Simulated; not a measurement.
**BNH₄ (triplet): correlated methods under varied settings at distance B1–H4 along a hydrogen transfer = 1.311 Å**

What do other methods and options give for BNH₄ (triplet) at this geometry, and how long do they take?

Program: an electronic-structure code, Gaussian basis. Level of theory: the settings change from run to run. These are calculated values, not measurements.

8 further runs of the same task are left out: 1 for a mislabelled method, 7 that didn't finish.

## (1) The system

The geometry derives from fragments relaxed apart (PBE0/def2-TZVP) and kept rigid, so it is no stationary point. A hydrogen atom is moved between rigid fragments.

6 atoms, charge 0, spin multiplicity 3.

Atoms are counted from 1 here; the program's logs count them from 0.

Bond lengths: B1–H2 1.193 Å, B1–H3 1.193 Å, B1–H4 1.311 Å, H4–N5 1.197 Å, N5–H6 1.040 Å. Angles: H2–B1–H3 120.0°, H2–B1–H4 120.0°, H3–B1–H4 120.0°, B1–H4–N5 180.0°, H4–N5–H6 105.0°.

Coordinates:

```xyz
6
BH4N
B    -1.3188    0.0351    0.0000
H    -1.9155    1.0687    0.0000
H    -1.9155   -0.9985    0.0000
H    -0.0078    0.0351    0.0000
N     1.1892    0.0351    0.0000
H     1.4583   -0.9691    0.0000
```

## (2) BCCD on ROHF/cc-pVDZ

File in.yaml:

```yaml
crystal:
  periodic: [false, false, false]
  atoms:
    - {symbol: B, position_ang: [-1.318791, 0.035086, 0.000000]}
    - {symbol: H, position_ang: [-1.915524, 1.068657, 0.000000]}
    - {symbol: H, position_ang: [-1.915524, -0.998486, 0.000000]}
    - {symbol: H, position_ang: [-0.007791, 0.035086, 0.000000]}
    - {symbol: N, position_ang: [1.189209, 0.035086, 0.000000]}
    - {symbol: H, position_ang: [1.458291, -0.969141, 0.000000]}
basis:
  gaussian: {orbitals: cc-pVDZ}
magnetization: {spin_polarized: false, initial_magnetization: 2}
correlation: {method: bccd, electrons: outside_noble_gas, diis_vectors: 1}
scf: {lower_state_search: full}
output: {forces: true}
```

Command:

```bash
dft run in.yaml --threads 1 --pin off --events-out ev --progress --plain --max-ram 2393MiB
```

Output, shortened:

```text
Functional definition: HF
  name "HF"
  cite "Fock, Z. Phys. 61, 126 (1930) doi:10.1007/BF01340294"
  parent pbe
[...]
441 factors; integrals over basis functions are off by at most 1.3e-3 eV
[...]
mean field -2211.57227044 eV, -81.2737818810 hartree, gradient 4.3e-6 eV, S^2 2.000000; 10 other end points of the search recorded, 0 dependent functions left out
[...]
determinant -2211.57227044 eV, -81.2737818810 hartree, with singles and doubles -2219.04942595 eV, -81.5485622778 hartree
determinant -2209.76242048 eV, -81.2072711219 hartree, with singles and doubles -2217.52228984 eV, -81.4924410612 hartree
determinant -2208.80752091 eV, -81.1721792100 hartree, with singles and doubles -2216.32606144 eV, -81.4484804782 hartree
2 core orbitals not correlated: weight in the atoms' cores, before any rotation towards them, 1.000 or more for the frozen orbitals, at most 0.000 for the correlated occupied ones
reference -2211.57227044 eV, -81.2737818810 hartree; 7, 5 occupied and 39, 41 virtual orbitals, 441 factors
second order -6.21381042 eV of doubles, -0.20768679 eV of singles
cycle   1  -7.47866570 eV  change   -1.5e-3 eV  update   3.6e-3
[...]
cycle  16  -7.47535355 eV  change    2.2e-8 eV  update   1.3e-6
[...]
Total energy: -2219.04762398 eV, -81.5484960568 hartree
Atom 0 at    -1.318791     0.035086     0.000000 Å, force    -1.673990    -0.179982     0.000000 eV/Å
Atom 1 at    -1.915524     1.068657     0.000000 Å, force    -0.066364     0.389549     0.000000 eV/Å
Atom 2 at    -1.915524    -0.998486     0.000000 Å, force    -0.158368    -0.381178     0.000000 eV/Å
Atom 3 at    -0.007791     0.035086     0.000000 Å, force    -0.619355    -0.051366    -0.000000 eV/Å
Atom 4 at     1.189209     0.035086     0.000000 Å, force     2.809585     0.591103    -0.000000 eV/Å
Atom 5 at     1.458291    -0.969141     0.000000 Å, force    -0.291508    -0.368126     0.000000 eV/Å
Dipole moment:    -0.089194    -0.267776    -0.000000 e Å
```

Run time: 6 s. Hardware: 1 thread of Intel Xeon 6975P-C, shared host.

From the report: correlation -7.4754 eV; largest double amplitude 0.03.

## (3) CCSD(T)/cc-pVDZ

in.yaml, as its differences from that of step 2:

```diff
@@ -11,5 +11,6 @@
   gaussian: {orbitals: cc-pVDZ}
-magnetization: {spin_polarized: false, initial_magnetization: 2}
-correlation: {method: bccd, electrons: outside_noble_gas, diis_vectors: 1}
-scf: {lower_state_search: full}
+magnetization: {spin_polarized: true, initial_magnetization: 2}
+hamiltonian: {xc: {name: PBE0}}
+correlation: {method: ccsd_t, electrons: valence, diis_vectors: 2}
+scf: {lower_state_search: light}
 output: {forces: true}
```

Same command.

Output, shortened:

```text
Functional definition: PBE0
  name "PBE0"
  cite "Adamo & Barone, J. Chem. Phys. 110, 6158 (1999) doi:10.1063/1.478522"
  cite "Perdew, Burke & Ernzerhof, Phys. Rev. Lett. 77, 3865 (1996) doi:10.1103/PhysRevLett.77.3865"
  parent pbe
[...]
441 factors; integrals over basis functions are off by at most 1.3e-3 eV
[...]
mean field -2222.80571452 eV, -81.6866033367 hartree, gradient 5.4e-6 eV, S^2 2.008810; 2 other end points of the search recorded, 0 dependent functions left out
2 core orbitals not correlated: weight in the atoms' cores, before any rotation towards them, 1.000 or more for the frozen orbitals, at most 0.000 for the correlated occupied ones
reference -2211.64964122 eV, -81.2766252048 hartree; 7, 5 occupied and 39, 41 virtual orbitals, 441 factors
second order -6.29070626 eV of doubles, -0.17240032 eV of singles
cycle   1  -7.10080818 eV  change   -6.4e-1 eV  update   5.7e-2
[...]
cycle  17  -7.37009928 eV  change   -1.2e-8 eV  update   4.9e-7
perturbative correction -0.16032173 eV, -0.0058917150 hartree
[...]
Total energy: -2219.18006223 eV, -81.5533630726 hartree
Atom 0 at    -1.318791     0.035086     0.000000 Å, force    -1.669410    -0.184742    -0.000000 eV/Å
Atom 1 at    -1.915524     1.068657     0.000000 Å, force    -0.080898     0.416159    -0.000000 eV/Å
Atom 2 at    -1.915524    -0.998486     0.000000 Å, force    -0.173139    -0.407052    -0.000000 eV/Å
Atom 3 at    -0.007791     0.035086     0.000000 Å, force    -0.558916    -0.046842     0.000000 eV/Å
Atom 4 at     1.189209     0.035086     0.000000 Å, force     2.755539     0.673871    -0.000000 eV/Å
Atom 5 at     1.458291    -0.969141     0.000000 Å, force    -0.273176    -0.451393    -0.000000 eV/Å
Dipole moment:    -0.083290    -0.264288     0.000000 e Å
```

Run time: 4.9 s. Hardware: 1 thread of Intel Xeon 6975P-C, shared host.

From the report: ⟨S²⟩ of the determinant 2.009 (pure triplet: 2.00); correlation -7.5304 eV; T1 0.011; largest double amplitude 0.03. The orbitals are Kohn-Sham ones, so correlation energy and T1 don't compare with those on Hartree-Fock orbitals.

## (4) CASSCF(2,3)/STO-3G

in.yaml, as its differences from that of step 3:

```diff
@@ -10,7 +10,5 @@
 basis:
-  gaussian: {orbitals: cc-pVDZ}
-magnetization: {spin_polarized: true, initial_magnetization: 2}
-hamiltonian: {xc: {name: PBE0}}
-correlation: {method: ccsd_t, electrons: valence, diis_vectors: 2}
+  gaussian: {orbitals: STO-3G}
+magnetization: {spin_polarized: false, initial_magnetization: 2}
+correlation: {active_space: {window: {electrons: 2, orbitals: 3}}}
 scf: {lower_state_search: light}
-output: {forces: true}
```

Launched as before.

Output:

```text
Functional definition: HF
  name "HF"
  cite "Fock, Z. Phys. 61, 126 (1930) doi:10.1007/BF01340294"
  parent pbe
  exchange = exact_x
  correlation = 0
180 factors; integrals over basis functions are off by at most 6.8e-5 eV
mean field evaluation 1: about -2181.9702 eV, gradient 1.3e1 eV
mean field evaluation 2: about -2182.0247 eV, gradient 1.3e1 eV
mean field evaluation 4: about -2183.3138 eV, gradient 1.5e0 eV
mean field evaluation 8: about -2183.3650 eV, gradient 4.6e-3 eV
mean field evaluation 16: about -2180.7148 eV, gradient 1.4e-1 eV
mean field evaluation 32: about -2180.7096 eV, gradient 6.5e-6 eV
mean field -2183.36494151 eV, -80.2371816627 hartree, gradient 2.4e-6 eV, S^2 2.000000; 3 other end points of the search recorded, 0 dependent functions left out
reference -2183.36494151 eV, -80.2371816627 hartree; 9, 7 occupied and 5, 7 virtual orbitals, 180 factors
state -2183.36494151 eV, -80.2371816627 hartree
Total energy: -2183.36494151 eV, -80.2371816627 hartree
```

It took 0.12 s on 1 thread of Intel Xeon 6975P-C, shared host.

From the report: 9 determinants; active occupations 1.00, 1.00, 0.00. With so small a space the active step adds no correlation: the energy is the mean field's.

## (5) CASCI(2,3)/6-31G

in.yaml, as its differences from that of step 4:

```diff
@@ -10,5 +10,4 @@
 basis:
-  gaussian: {orbitals: STO-3G}
+  gaussian: {orbitals: 6-31G}
 magnetization: {spin_polarized: false, initial_magnetization: 2}
-correlation: {active_space: {window: {electrons: 2, orbitals: 3}}}
-scf: {lower_state_search: light}
+correlation: {active_space: {window: {electrons: 2, orbitals: 3}, fixed_orbitals: true}}
```

The command is unchanged.

Output:

```text
Functional definition: HF
  name "HF"
  cite "Fock, Z. Phys. 61, 126 (1930) doi:10.1007/BF01340294"
  parent pbe
  exchange = exact_x
  correlation = 0
386 factors; integrals over basis functions are off by at most 2.9e-4 eV
mean field evaluation 1: about -2209.2732 eV, gradient 1.5e1 eV
mean field evaluation 2: about -2209.2693 eV, gradient 1.5e1 eV
mean field evaluation 4: about -2210.4310 eV, gradient 2.5e0 eV
mean field evaluation 8: about -2210.4885 eV, gradient 2.9e-1 eV
mean field evaluation 16: about -2208.5216 eV, gradient 2.5e0 eV
mean field evaluation 32: about -2208.5673 eV, gradient 2.3e-4 eV
mean field -2210.49083930 eV, -81.2340400198 hartree, gradient 1.4e-6 eV, S^2 2.000000; 7 other end points of the search recorded, 0 dependent functions left out
reference -2210.49083930 eV, -81.2340400198 hartree; 9, 7 occupied and 17, 19 virtual orbitals, 386 factors
state -2210.49083930 eV, -81.2340400198 hartree
Total energy: -2210.49083930 eV, -81.2340400198 hartree
```

Run time: 0.24 s. Hardware: 1 thread of Intel Xeon 6975P-C, shared host.

From the report: 4 determinants; active occupations 1.00, 1.00, 0.00. With so small a space the active step adds no correlation: the energy is the mean field's.

## (6) CCSDT(Q)/6-31G

in.yaml, as its differences from that of step 5:

```diff
@@ -11,3 +11,4 @@
   gaussian: {orbitals: 6-31G}
-magnetization: {spin_polarized: false, initial_magnetization: 2}
-correlation: {active_space: {window: {electrons: 2, orbitals: 3}, fixed_orbitals: true}}
+magnetization: {spin_polarized: true, initial_magnetization: 2}
+hamiltonian: {xc: {name: PBE}}
+correlation: {method: ccsdt_q, electrons: all}
```

Launched as before.

Output, shortened:

```text
Functional definition: PBE
  name "PBE"
  cite "Perdew, Burke & Ernzerhof, Phys. Rev. Lett. 77, 3865 (1996) doi:10.1103/PhysRevLett.77.3865"
  parent pbe
[...]
604 factors; integrals over basis functions are off by at most 1.1e-7 eV
[...]
mean field -2221.66630344 eV, -81.6447307518 hartree, gradient 2.5e-6 eV, S^2 2.004397; 7 other end points of the search recorded, 0 dependent functions left out
reference -2210.33430434 eV, -81.2282874661 hartree; 9, 7 occupied and 17, 19 virtual orbitals, 604 factors
second order -3.89985100 eV of doubles, -0.31527044 eV of singles
cycle   1  -4.57885539 eV  change   -3.6e-1 eV  update   6.1e-2
[...]
cycle  17  -4.92334471 eV  change   -6.0e-7 eV  update   1.7e-6
perturbative correction -0.00747260 eV, -0.0002746130 hartree
Total energy: -2215.26512165 eV, -81.4094916601 hartree
```

It took 10 s on 1 thread of Intel Xeon 6975P-C, shared host; peak memory 0.32 GiB.

From the report: ⟨S²⟩ of the determinant 2.004 (pure triplet: 2.00); correlation -4.9308 eV; T1 0.018; largest double amplitude 0.04. The orbitals are Kohn-Sham ones, so correlation energy and T1 don't compare with those on Hartree-Fock orbitals.

## (7) BCCD(T) on UHF/def2-mTZVP

in.yaml, as its differences from that of step 6:

```diff
@@ -10,5 +10,4 @@
 basis:
-  gaussian: {orbitals: 6-31G}
+  gaussian: {orbitals: def2-mTZVP}
 magnetization: {spin_polarized: true, initial_magnetization: 2}
-hamiltonian: {xc: {name: PBE}}
-correlation: {method: ccsdt_q, electrons: all}
+correlation: {method: bccd_t, electrons: outside_noble_gas, diis_vectors: 1}
```

Same command.

Output, shortened:

```text
Functional definition: HF
  name "HF"
  cite "Fock, Z. Phys. 61, 126 (1930) doi:10.1007/BF01340294"
  parent pbe
[...]
474 factors; integrals over basis functions are off by at most 1.2e-3 eV
[...]
mean field -2212.31977637 eV, -81.3012522175 hartree, gradient 3.0e-6 eV, S^2 2.035368; 5 other end points of the search recorded, 0 dependent functions left out
determinant -2212.31977637 eV, -81.3012522175 hartree, with singles and doubles -2218.87263778 eV, -81.5420654327 hartree
determinant -2210.33062710 eV, -81.2281523301 hartree, with singles and doubles -2217.31122801 eV, -81.4846846820 hartree
determinant -2209.53618956 eV, -81.1989572889 hartree, with singles and doubles -2216.24962413 eV, -81.4456714588 hartree
2 core orbitals not correlated: weight in the atoms' cores, before any rotation towards them, 1.000 or more for the frozen orbitals, at most 0.000 for the correlated occupied ones
reference -2212.31977637 eV, -81.3012522175 hartree; 7, 5 occupied and 41, 43 virtual orbitals, 474 factors
second order -5.55910426 eV of doubles, -0.00000000 eV of singles
cycle   1  -6.54056912 eV  change    1.2e-2 eV  update   4.3e-3
[...]
cycle  10  -6.54010462 eV  change   -2.6e-6 eV  update   1.4e-5
perturbative correction -0.17081961 eV, -0.0062775049 hartree
Total energy: -2219.03070060 eV, -81.5478741339 hartree
```

Run time: 3.3 s. Hardware: 1 thread of Intel Xeon 6975P-C, shared host.

From the report: ⟨S²⟩ of the determinant 2.035 (pure triplet: 2.00); correlation -6.7109 eV; largest double amplitude 0.03.

## (8) CCSDT(Q) on ROHF/6-31G

in.yaml, as its differences from that of step 7:

```diff
@@ -10,4 +10,6 @@
 basis:
-  gaussian: {orbitals: def2-mTZVP}
-magnetization: {spin_polarized: true, initial_magnetization: 2}
-correlation: {method: bccd_t, electrons: outside_noble_gas, diis_vectors: 1}
+  gaussian: {orbitals: 6-31G, point_charges: [{charge: 0.50, position_ang: [5.577, -0.388, 0.027]}]}
+magnetization: {spin_polarized: false, initial_magnetization: 2}
+correlation: {method: ccsdt_q, electrons: outside_noble_gas, diis_vectors: 4}
+accuracy: high
+output: {forces: true}
```

The command is unchanged.

Output, shortened:

```text
Functional definition: HF
  name "HF"
  cite "Fock, Z. Phys. 61, 126 (1930) doi:10.1007/BF01340294"
  parent pbe
[...]
641 factors; integrals over basis functions are off by at most 4.4e-9 eV
[...]
mean field -2210.54812458 eV, -81.2361452148 hartree, gradient 6.5e-8 eV, S^2 2.000000; 4 other end points of the search recorded, 0 dependent functions left out
determinant -2210.54812458 eV, -81.2361452148 hartree, with singles and doubles -2215.17560932 eV, -81.4062021427 hartree
determinant -2208.46246897 eV, -81.1594987849 hartree, with singles and doubles -2213.47739616 eV, -81.3437939599 hartree
determinant -2207.98479655 eV, -81.1419446475 hartree, with singles and doubles -2212.64270068 eV, -81.3131194668 hartree
[...]
second order -3.68067957 eV of doubles, -0.16912300 eV of singles
cycle   1  -4.36025431 eV  change   -5.0e-1 eV  update   6.2e-2
[...]
cycle  36  -4.71501632 eV  change  -4.3e-10 eV  update   1.0e-9
perturbative correction -0.00667468 eV, -0.0002452901 hartree
[...]
Total energy: -2215.26981558 eV, -81.4096641587 hartree
Atom 0 at    -1.318791     0.035086     0.000000 Å, force    -2.028814    -0.144110    -0.000208 eV/Å
Atom 1 at    -1.915524     1.068657     0.000000 Å, force     0.040364     0.301099    -0.000005 eV/Å
Atom 2 at    -1.915524    -0.998486     0.000000 Å, force    -0.076302    -0.309753     0.000020 eV/Å
Atom 3 at    -0.007791     0.035086     0.000000 Å, force    -0.758876     0.178396    -0.000156 eV/Å
Atom 4 at     1.189209     0.035086     0.000000 Å, force     2.887501     0.601321     0.001588 eV/Å
Atom 5 at     1.458291    -0.969141     0.000000 Å, force    -0.034203    -0.666149    -0.000964 eV/Å
Dipole moment:    -0.258538    -0.321793    -0.000159 e Å
```

Wall time 53 s (1 thread of Intel Xeon 6975P-C, shared host); peak memory 1 GiB.

From the report: correlation -4.7217 eV; T1 0.021; largest double amplitude 0.04.

## (9) The runs in one table

Where basis and cores are those of an earlier UCCSDT(Q)/cc-pVDZ run (-2219.2385 eV), and the state is the same kind, the miss against it is given.

```csv
level,correlated,functions,energy (eV),from UCCSDT(Q) (meV),time
BCCD on ROHF/cc-pVDZ,outside noble gas,48,-2219.0476,190.9,6 s
CCSD(T)/cc-pVDZ (on PBE0 orbitals),valence,48,-2219.1801,58.4,4.9 s
"CASSCF(2,3)/STO-3G",,14,-2183.3649,,0.12 s
"CASCI(2,3)/6-31G",,26,-2210.4908,,0.24 s
CCSDT(Q)/6-31G (on PBE orbitals),all,26,-2215.2651,,10 s
BCCD(T) on UHF/def2-mTZVP,outside noble gas,50,-2219.0307,,3.3 s
CCSDT(Q) on ROHF/6-31G (beside a point charge),outside noble gas,26,-2215.2698,,53 s
```

## (10) Outcome

| quantity | value |
| --- | --- |
| runs | 7 |
| quickest | CASSCF(2,3)/STO-3G, 0.12 s |
| slowest | CCSDT(Q) on ROHF/6-31G (beside a point charge), 53 s |

What this shows: Total energies in different bases, with other cores or another treatment of relativity can't be set against each other. CCSDT(Q) on ROHF/6-31G (beside a point charge) took 438 times as long as CASSCF(2,3)/STO-3G; the jobs differ in more than the method. Among the correlated runs with a miss given, it spans +58 to +191 meV. Cores frozen from Kohn-Sham orbitals shift the total energy.
